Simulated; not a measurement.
According to DFT-PBEsol with PAW potentials, BaTe in the rock salt structure (Fm-3m) relaxes to a = 6.942 Å. Ba has 6 nearest neighbours from 3.47 Å (octahedral); Te has 6 nearest neighbours from 3.47 Å (octahedral). Its formation energy from the elements is -1.79 eV/atom, with no fitted shifts.

It is gapped at this level: 1.46 eV (indirect). The valence maximum lies at Γ and the conduction minimum at X (3 equivalent valleys). HSE06 on the same cell gives 2.23 eV. Gap from PBEsol with spin–orbit coupling: 1.19 eV. Electrons at the band edge weigh 0.26, 0.26, 1.3 mₑ (principal values).

An equation-of-state fit gives a bulk modulus of 32.1 GPa. The relaxed-ion elastic constants in GPa are C11 = 78.3, C12 = 9.0, C44 = 11.0. The elastic constants imply a Debye temperature near 176 K. Perturbation theory gives ε∞ = 6.25. Born charges are Ba +2.58, Te -2.58 e.

Measured, for comparison: gap (eV) 3.08 [optical gap; below room temperature; 113 K; as given in M J Lucero, T M Henderson, G E Scuseria, Journal of Physics Condensed Matter (2012), arXiv:1111.4515] against 1.46 (1.19 with spin–orbit coupling); HSE06 2.23; a (Å) 7.007 [room temperature; as given in M J Lucero, T M Henderson, G E Scuseria, Journal of Physics Condensed Matter (2012), arXiv:1111.4515] against 6.942. The calculation is for a static lattice.

Symmetry was held in the PBEsol relaxation. The references are the lowest solids computed at this level, not always the standard phases. Spin–orbit coupling is left out wherever it is not named.

Potentials: the later of the program's two PAW sets.
